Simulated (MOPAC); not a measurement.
# C2H4OS (SMILES CSC=O) at PM6-D3

What is the vertical ionisation energy of C2H4OS at PM6-D3? 

The calculation is run with MOPAC 23.2.5.

5 further runs of the same task are left out: 1 that didn't finish, 4 set aside as unsound or not needed.

**Experimental background.**

The rotational constants are A = 11010.242 ± 0.032 MHz, B = 5128.785 ± 0.088 MHz and C = 3573.3379 ± 0.0028 MHz [1]. They come from millimetre- and submillimetre-wave spectra of synthesised gas at room temperature and about 10 Pa, fitted together with earlier microwave lines [1]. The global fit covers the torsional ground state and the first two excited torsional states, and its constants were transformed to the principal axis system [1]. An earlier microwave study gave a larger A and smaller B and C, by some 10 to 30 MHz [1]. These differences far exceed the fit uncertainties, so the quoted errors should not be taken as the accuracy to which a calculated equilibrium structure can be tested.

The same global fit gives the threefold term of the methyl torsional potential as V₃ = 127.4846 ± 0.0015 cm⁻¹ [1]. It is an effective value, fitted together with sizeable V₆ (24.34 cm⁻¹) and V₉ (6.57 cm⁻¹) terms, so it should not be equated with the full barrier height [1].

The dipole components along the principal axes are μₐ = 1.52 D and μ_b = 0.43 D, quoted from earlier Stark-effect measurements [1]. In that earlier work the lines were assigned to the cis form with the help of ab initio calculations [1].

Two bending fundamentals are quoted from earlier low-resolution infrared work: the CSC bend ν₁₂ at 245 cm⁻¹ and the OCS bend ν₁₁ at 320 cm⁻¹ [1]. As observed fundamentals, they include anharmonicity.

Sources

[1] "Rotational spectroscopic study of S-methyl thioformate: A global laboratory analysis of ground and excited torsional states up to 660 GHz" (2020, doi:10.1051/0004-6361/202038200)

This is context; the session makes no direct comparison.

## 1. The molecule

C2H4OS has 8 atoms, charge 0, and is taken as a singlet. As SMILES, `CSC=O`. Geometry: optimised at PM6-D3. This is one conformer, not always the lowest.

Bond lengths: C1–S2 1.803 Å, S2–C3 1.796 Å, C3–O4 1.198 Å, C1–H5 1.099 Å, C1–H6 1.097 Å, C1–H7 1.099 Å, C3–H8 1.098 Å. Angles: C1–S2–C3 103.2°, S2–C3–O4 121.9°, S2–C1–H5 111.4°, S2–C1–H6 108.8°, S2–C1–H7 111.4°, S2–C3–H8 111.5°, O4–C3–H8 126.6°, H5–C1–H6 108.9°, H5–C1–H7 107.5°, H6–C1–H7 108.9°.

## 2. Vibrational wavenumbers at PM6-D3

Contents of run.mop:

```
PM6-D3 FORCE CHARGE=0 THERMO THREADS=1 AUX(PRECISION=6)
job C2H4OS

C -0.510706 1 1.103437 1 -0.158322 1
S 0.475958 1 0.190063 1 1.042997 1
C 0.709779 1 -1.406368 1 0.253943 1
O 0.251992 1 -1.651144 1 -0.825199 1
H 0.018932 1 1.208023 1 -1.115183 1
H -0.719557 1 2.103177 1 0.242750 1
H -1.463843 1 0.596327 1 -0.362459 1
H 1.304324 1 -2.082577 1 0.882199 1
```

On the command line:

```bash
$ mopac run.mop
```

run.out:

```text
MOPAC v23.2.5
PM6-D3 CALCULATION RESULTS
[...]
           Empirical Formula: C2 H4 O S  =     8 atoms
      MOLECULAR POINT GROUP   :   Cs
[...]
 DIPOLE           X         Y         Z       TOTAL
 POINT-CHG.     0.931    -0.828    -0.003     1.246
 HYBRID        -0.772    -0.233     0.001     0.806
 SUM            0.159    -1.061    -0.002     1.073
          GRADIENT NORM =   0.03965
[...]
         ENERGY IS NOT MEANINGFULL. ZERO POINT ENERGY PRINTED
[...]
 FREQUENCY           -28.39         C 1 -- H 6         +33.7% (-99.9%)      0.0%
[...]
 FREQUENCY           165.16         C 1 -- S 2         +29.5% (348.1%)      2.2%
[...]
 FREQUENCY          2630.17         C 3 -- H 8         +96.9% (100.0%)     99.9%
[...]
 FREQUENCY          2665.43         C 1 -- H 7         +49.2% ( 72.3%)     97.1%
[...]
 FREQUENCY          2678.22         C 1 -- H 6         +62.8% ( 81.6%)     99.4%
[...]
 FREQUENCY          2762.62         C 1 -- H 6         +36.2% ( 57.8%)     96.3%
[...]
   TEMP. (K)   PARTITION FUNCTION   H.O.F.    ENTHALPY  HEAT CAPACITY ENTROPY
                                   KCAL/MOL   CAL/MOLE    CAL/K/MOL  CAL/K/MOL
 298.00  VIB.     0.3070D+02                  1737.9631    10.8924    12.6371
         ROT.     0.6290D+05                   888.2803     2.9808    24.9380
         INT.     0.1931D+07                  2626.2434    13.8732    37.5751
         TRA.     0.6420D+27                  1480.4672     4.9680    38.9022
         TOT.                      -33.622    4106.7106    18.8412    76.4772
 200.00  VIB.     0.1133D+02                   845.6048     7.3914     9.0524
         ROT.     0.3458D+05                   596.1613     2.9808    23.7493
[...]
           FORCE CONSTANT IN CARTESIAN COORDINATES (Millidynes/A)
    ATOM   CHEMICAL       X               Y               Z
   NUMBER   SYMBOL  FORCE CONSTANT  FORCE CONSTANT  FORCE CONSTANT
      1       C        4.720484        6.039277        5.663394
      2       S        4.183465        3.571349        0.414321
      3       C       10.757663        8.055482        1.860319
      4       O        7.391466        7.412376        0.299704
      5       H        1.125957        1.245918        2.817147
      6       H        1.025787        3.677707        0.493119
      7       H        1.126549        1.247086        2.815386
      8       H        3.812653        0.797184        0.301828
[...]
 * JOB ENDED NORMALLY *
[...]
```

Wall time 0.18 s (1 thread of Arm Neoverse N1, shared host).

## 3. The doublet cation: a single-point energy at PM6-D3

Contents of c2h4os.mop:

```
PM6-D3 CHARGE=1 1SCF UHF DISP THREADS=1 AUX(PRECISION=6)
job C2H4OS

C -0.510706 1 1.103437 1 -0.158322 1
S 0.475958 1 0.190063 1 1.042997 1
C 0.709779 1 -1.406368 1 0.253943 1
O 0.251992 1 -1.651144 1 -0.825199 1
H 0.018932 1 1.208023 1 -1.115183 1
H -0.719557 1 2.103177 1 0.242750 1
H -1.463843 1 0.596327 1 -0.362459 1
H 1.304324 1 -2.082577 1 0.882199 1
```

On the command line:

```bash
$ mopac c2h4os.mop
```

c2h4os.out:

```text
MOPAC v23.2.5
PM6-D3 CALCULATION RESULTS
[...]
           Empirical Formula: C2 H4 O S  =     8 atoms
      MOLECULAR POINT GROUP   :   Cs
[...]
     SCF FIELD WAS ACHIEVED
[...]
                              SUM =        176.96449 KCAL/MOL = FINAL HEAT OF FORMATION
          TOTAL ENERGY            =       -755.86140 EV
          ELECTRONIC ENERGY       =      -2160.20337 EV
          CORE-CORE REPULSION     =       1404.34197 EV
          COSMO AREA              =        105.98 SQUARE ANGSTROMS
          COSMO VOLUME            =         92.18 CUBIC ANGSTROMS
          IONIZATION POTENTIAL    =         15.515202 EV
          ALPHA SOMO LUMO (EV)    =        -15.672 -6.412
          BETA  SOMO LUMO (EV)    =        -15.515 -8.737
          NO. OF ALPHA ELECTRONS  =         12
          NO. OF BETA  ELECTRONS  =         11
          MOLECULAR WEIGHT        =         76.1130         POINT GROUP:  Cs
[...]
                             CARTESIAN COORDINATES
   1    C       -0.510706000     1.103437000    -0.158322000
   2    S        0.475958000     0.190063000     1.042997000
   3    C        0.709779000    -1.406368000     0.253943000
   4    O        0.251992000    -1.651144000    -0.825199000
   5    H        0.018932000     1.208023000    -1.115183000
   6    H       -0.719557000     2.103177000     0.242750000
   7    H       -1.463843000     0.596327000    -0.362459000
   8    H        1.304324000    -2.082577000     0.882199000
           Empirical Formula: C2 H4 O S  =     8 atoms
      MOLECULAR POINT GROUP   :   Cs
[...]
              NET ATOMIC CHARGES AND DIPOLE CONTRIBUTIONS
  ATOM NO.   TYPE          CHARGE      No. of ELECS.   s-Pop       p-Pop       d-Pop
    1          C          -0.607005        4.6070     1.12219     3.48482
    2          S           0.623239        5.3768     1.90891     3.28779     0.18006
    3          C           0.214942        3.7851     1.18610     2.59896
    4          O          -0.177815        6.1778     1.85973     4.31809
    5          H           0.249165        0.7508     0.75083
    6          H           0.242704        0.7573     0.75730
    7          H           0.249041        0.7510     0.75096
    8          H           0.205729        0.7943     0.79427
 DIPOLE           X         Y         Z       TOTAL
 POINT-CHG.     0.839     1.259     2.610     3.017
 HYBRID        -0.374     0.516    -0.325     0.715
 SUM            0.465     1.775     2.286     2.931
[...]
                    (S**2)  =    0.771513
[...]
 * JOB ENDED NORMALLY *
[...]
```

Run time: 0.04 s. Hardware: 1 thread of Arm Neoverse N1, shared host.

## 4. What came out

At PM6-D3:

| quantity | value |
| --- | --- |
| run 2, PM6-D3: heat of formation | -33.6 kcal/mol |
| run 2, PM6-D3: lowest harmonic wavenumber | 28i cm⁻¹ (imaginary) |
| run 2, PM6-D3: highest harmonic wavenumber | 2763 cm⁻¹ |
| doublet cation: total energy | -27.77739 Eh |
| doublet cation: HOMO energy (over α and β) | -15.52 eV |
| doublet cation: LUMO energy (over α and β) | -8.74 eV |
| doublet cation: dispersion energy | -4.45 kJ/mol |
| doublet cation: heat of formation | 177.0 kcal/mol |
| doublet cation: ⟨S²⟩ | 0.772 |
| vertical ionisation energy (to the doublet cation) | 9.132 eV |

The vertical ionisation energy comes to 9.13 eV (881 kJ/mol). 1 mode is imaginary (lowest 28i cm⁻¹); so small a value may be numerical noise or a very soft motion.
